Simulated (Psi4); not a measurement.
**C3H4 (cyclopropene): TPSSh/aug-cc-pVDZ**

What is the vertical ionisation energy of C3H4 (cyclopropene) at TPSSh/aug-cc-pVDZ? 

Program for the calculation: Psi4 1.11.

1 further run of the same task is left out (set aside as unsound or not needed). Runs told in other sessions of the task aren't counted.

**What was measured.**

From NIST CCCBDB, for the gas: dipole moment 0.45 D.

How close the calculation comes is told below.

**1. The system as given**

The species is C3H4 (7 atoms), meant as a singlet with charge 0. As SMILES, `C1=CC1`. The coordinates come from a PBE0-D4/def2-TZVP relaxation.

Bond lengths: C1–C2 1.287 Å, C1–C3 1.498 Å, C2–C3 1.498 Å, C1–H4 1.076 Å, C2–H5 1.076 Å, C3–H6 1.091 Å, C3–H7 1.091 Å. Some angles: C1–C2–C3 64.6°, C2–C1–C3 64.6°, C1–C3–C2 50.9°, C1–C2–H5 149.8°, C3–C2–H5 145.6°, C2–C1–H4 149.8°, C3–C1–H4 145.6°, C1–C3–H6 119.6°, C1–C3–H7 119.6°, C2–C3–H6 119.6°.

**2. Energy and gradient at TPSSh/aug-cc-pVDZ**

Contents of c3h4.in:

```
memory 2200 MB

molecule m {
  0 1
  C
  C 1 R2
  C 2 R3 1 A3
  H 1 R4 2 A4 3 D4
  H 2 R5 1 A5 4 D5
  H 3 R6 2 A6 5 D6
  H 3 R7 6 A7 2 D7

  R2 = 1.287017
  R3 = 1.49816
  A3 = 64.56227
  R4 = 1.076388
  A4 = 149.84639
  D4 = 179.99948
  R5 = 1.076389
  A5 = 149.8456
  D5 = -0.0005
  R6 = 1.090541
  A6 = 119.63783
  D6 = 74.29434
  R7 = 1.090546
  A7 = 113.59079
  D7 = 150.38344
  symmetry c1
  no_reorient
  no_com
}

set globals {
  basis aug-cc-pVDZ
  puream true
  e_convergence 1e-09
  d_convergence 1e-08
  scf_type pk
  dft_radial_points 99
  dft_spherical_points 590
}

gradient("tpssh")
print_variables()
```

Command:

```
$ psi4 c3h4.in c3h4.out -n 1
```

c3h4.out:

```text
[...]
  Running in c1 symmetry.
[...]
  Nuclear repulsion =   64.112494693550431
[...]
  Multiplicity = 1
[...]
  Nalpha       = 11
  Nbeta        = 11
[...]
    Number of basis functions: 105
[...]
   @RKS iter   1:  -116.27707462252114   -1.17330e-01   7.59241e-03 DIIS/ADIIS
[...]
   @RKS iter  11:  -116.64476886240513   -3.38218e-12   6.15506e-10 DIIS
[...]
    Orbital Energies [Eh]
    ---------------------
    Doubly Occupied:
       1A    -10.137762     2A    -10.136642     3A    -10.134211
       4A     -0.853218     5A     -0.583323     6A     -0.549631
       7A     -0.487208     8A     -0.420795     9A     -0.332161
      10A     -0.282564    11A     -0.241181
[...]
  @RKS Final Energy:  -116.64476886240513
   => Energetics <=
    Nuclear Repulsion Energy =             64.1124946935504312
    One-Electron Energy =                -282.1616741475827439
    Two-Electron Energy =                 117.4678348107254067
    DFT Exchange-Correlation Energy =     -16.0634242190982306
    Empirical Dispersion Energy =           0.0000000000000000
    VV10 Nonlocal Energy =                  0.0000000000000000
    Total Energy =                       -116.6447688624051295
[...]
 Multipole Moments:
 ------------------------------------------------------------------------------------
     Multipole            Electronic (a.u.)      Nuclear  (a.u.)        Total (a.u.)
 ------------------------------------------------------------------------------------
 L = 1.  Multiply by 2.5417464519 to convert [e a0] to [Debye]
 Dipole X            :         -0.0000063            0.0000029           -0.0000033
 Dipole Y            :          1.0458316           -0.8556909            0.1901407
 Dipole Z            :         -0.0000055            0.0000048           -0.0000007
 Magnitude           :                                                    0.1901407
[...]
  -Total Gradient:
     Atom            X                  Y                   Z
    ------   -----------------  -----------------  -----------------
       1        0.000004408648    -0.004292176011     0.018903159251
       2       -0.000003859319    -0.004295289155    -0.018903775048
       3       -0.000003345635     0.008157732664    -0.000000029625
       4        0.000000663975    -0.002675949332     0.004570473676
       5       -0.000000766077    -0.002675222498    -0.004570264235
       6        0.003985643943     0.002891279336     0.000004086678
       7       -0.003982745486     0.002889925207    -0.000003650770
[...]
```

It took 72 s on 1 thread of Intel Xeon Platinum 8375C at 2.90GHz (Ice Lake), shared host; peak memory 1.1 GiB.

**3. The doublet cation: the energy at UTPSSh/aug-cc-pVDZ**

Contents of job.json:

```json
{
  "schema_name": "qcschema_input",
  "schema_version": 1,
  "molecule": {
    "schema_name": "qcschema_molecule",
    "schema_version": 2,
    "symbols": ["C", "C", "C", "H", "H", "H", "H"],
    "geometry": [-1.42124412, -0.46965363, -0.71180314, 0.40623443, 1.05529866, -1.21180577, 0.64458558, -0.371917, 1.22159456, -3.20325586, -1.30678341, -1.22280398, 1.26736372, 2.42376273, -2.4460048, 0.32208492, 0.6009707, 3.00946444, 1.98423133, -1.93167804, 1.3613398],
    "molecular_charge": 1,
    "molecular_multiplicity": 2,
    "fix_symmetry": "c1",
    "fix_com": true,
    "fix_orientation": true
  },
  "driver": "energy",
  "model": {
    "method": "tpssh",
    "basis": "aug-cc-pVDZ"
  },
  "keywords": {
    "reference": "uks",
    "puream": true,
    "e_convergence": 1e-09,
    "d_convergence": 1e-08,
    "scf_type": "pk",
    "dft_radial_points": 99,
    "dft_spherical_points": 590,
    "maxiter": 100
  }
}
```

Command:

```
$ psi4 --qcschema job.json -n 1 --memory 2200MB
```

stdout:

```text
[...]
  Running in c1 symmetry.
[...]
  Nuclear repulsion =   64.112493733963035
[...]
  Multiplicity = 2
[...]
  Nalpha       = 11
  Nbeta        = 10
[...]
    Number of basis functions: 105
[...]
   @UKS iter   1:  -116.11768278268576    4.20623e-02   5.35931e-03 DIIS/ADIIS
[...]
   @UKS iter  12:  -116.29067811554280   -2.38742e-12   9.61019e-09 DIIS
[...]
   @S^2 Observed:                7.537654090E-01
[...]
    Orbital Energies [Eh]
    ---------------------
    Alpha Occupied:
       1A    -10.462520     2A    -10.461397     3A    -10.415011
       4A     -1.171882     5A     -0.876883     6A     -0.831247
       7A     -0.769619     8A     -0.722051     9A     -0.631466
      10A     -0.560799    11A     -0.558127
    Alpha Virtual:
      12A     -0.310484    13A     -0.161203    14A     -0.158413
      15A     -0.148057    16A     -0.128481    17A     -0.115928
      18A     -0.113688    19A     -0.078406    20A     -0.073099
      21A     -0.067188    22A     -0.051328    23A     -0.047855
      24A     -0.038917    25A     -0.027695    26A     -0.015427
[...]
  @UKS Final Energy:  -116.29067811554280
   => Energetics <=
    Nuclear Repulsion Energy =             64.1124937339630350
    One-Electron Energy =                -275.7184678254628807
    Two-Electron Energy =                 111.1009644819194335
    DFT Exchange-Correlation Energy =     -15.7856685059624038
    Empirical Dispersion Energy =           0.0000000000000000
    VV10 Nonlocal Energy =                  0.0000000000000000
    Total Energy =                       -116.2906781155428035
  UHF NO Occupations:
  HONO-2 :    9  A 1.9996023
  HONO-1 :   10  A 1.9993894
[...]
 Multipole Moments:
 ------------------------------------------------------------------------------------
     Multipole            Electronic (a.u.)      Nuclear  (a.u.)        Total (a.u.)
 ------------------------------------------------------------------------------------
 L = 1.  Multiply by 2.5417464519 to convert [e a0] to [Debye]
 Dipole X            :          1.6981058           -1.8521206           -0.1540147
 Dipole Y            :         -0.9797770            1.0686402            0.0888632
 Dipole Z            :          3.2182040           -3.5100906           -0.2918866
 Magnitude           :                                                    0.3417821
[...]
```

The result, in JSON:

```text
{
 "driver": "energy",
 "model": {
  "method": "tpssh",
  "basis": "aug-cc-pVDZ"
 },
 "success": true,
 "return_result": -116.2906781155428,
 "properties": {
  "calcinfo_nbasis": 105,
  "calcinfo_nmo": 105,
  "calcinfo_nalpha": 11,
  "calcinfo_nbeta": 10,
  "calcinfo_natom": 7,
  "nuclear_repulsion_energy": 64.11249373396303,
  "return_energy": -116.2906781155428,
  "scf_one_electron_energy": -275.7184678254629,
  "scf_two_electron_energy": 111.10096448191943,
  "scf_xc_energy": -15.785668505962404,
  "scf_dipole_moment": [-0.15401473250173958, 0.08886320988221774, -0.29188664210704385],
  "scf_total_energy": -116.2906781155428,
  "scf_iterations": 12
 }
}
```

It took 1.7 min on 1 thread of Intel Xeon Platinum 8375C at 2.90GHz (Ice Lake), shared host; peak memory 1.1 GiB.

**4. Summary of results**

At TPSSh/aug-cc-pVDZ:

```
                                          quantity          value
                        singlet C3H4: total energy  -116.64477 Eh
                       singlet C3H4: dipole moment         0.48 D
                         singlet C3H4: HOMO energy       -6.56 eV
                         singlet C3H4: LUMO energy       -0.41 eV
                       singlet C3H4: HOMO–LUMO gap        6.15 eV
            singlet C3H4: largest force on an atom     0.997 eV/Å
                      doublet cation: total energy  -116.29068 Eh
doublet cation: HOMO energy (highest over α and β)      -15.19 eV
 doublet cation: LUMO energy (lowest over α and β)      -12.72 eV
                              doublet cation: ⟨S²⟩          0.754
vertical ionisation energy (to the doublet cation)       9.635 eV
```

**Reading.** The vertical ionisation energy comes to 9.64 eV (222 kcal/mol). The largest force (singlet C3H4) is 1.00 eV/Å: the shape isn't a stationary point for this species at this level. The negative HOMO energy of the first species, 6.56 eV, lies 3.07 eV below that difference. At TPSSh/aug-cc-pVDZ: Experiment gives 0.45 D for the dipole moment (NIST CCCBDB), so the computed value is 0.03 D (7 %) too high.
